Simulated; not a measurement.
According to PBE in a plane-wave PAW code, MgS in the rock salt structure (Fm-3m) relaxes to a = 5.230 Å. Mg has 6 nearest neighbours from 2.61 Å (octahedral); S has 6 nearest neighbours from 2.61 Å (octahedral). Its formation energy from the elements is -139 kJ/mol of atoms, with no fitted shifts.

The Kohn–Sham gap is 2.76 eV (indirect). The valence maximum lies at Γ and the conduction minimum at X (3 equivalent valleys). The electron mass is 0.29, 0.29, 0.52 mₑ (principal values).

The bulk modulus is 73.9 GPa.

Measured, for comparison: a (Å) 5.188 [static lattice; 0 K; as given in Tamar Goldzak, Xiao Wang, Hong-Zhou Ye et al., The Journal of Chemical Physics (2022), arXiv:2208.04865] against 5.230; B₀ (GPa) 81.0 [static lattice; 0 K; as given in Tamar Goldzak, Xiao Wang, Hong-Zhou Ye et al., The Journal of Chemical Physics (2022), arXiv:2208.04865] against 73.9; ΔH_f (eV/atom) -1.79 [room temperature; 298 K; as given in Yubo Zhang, Daniil A. Kitchaev, Julia Yang et al., npj Computational Materials (2018), doi:10.1038/s41524-018-0065-z] against -1.44. The calculation is for a static lattice.

The cell was relaxed with PBE under the symmetry of its start. The references are the lowest solids computed at this level, not always the standard phases.

Potentials: the later of the program's two PAW sets.
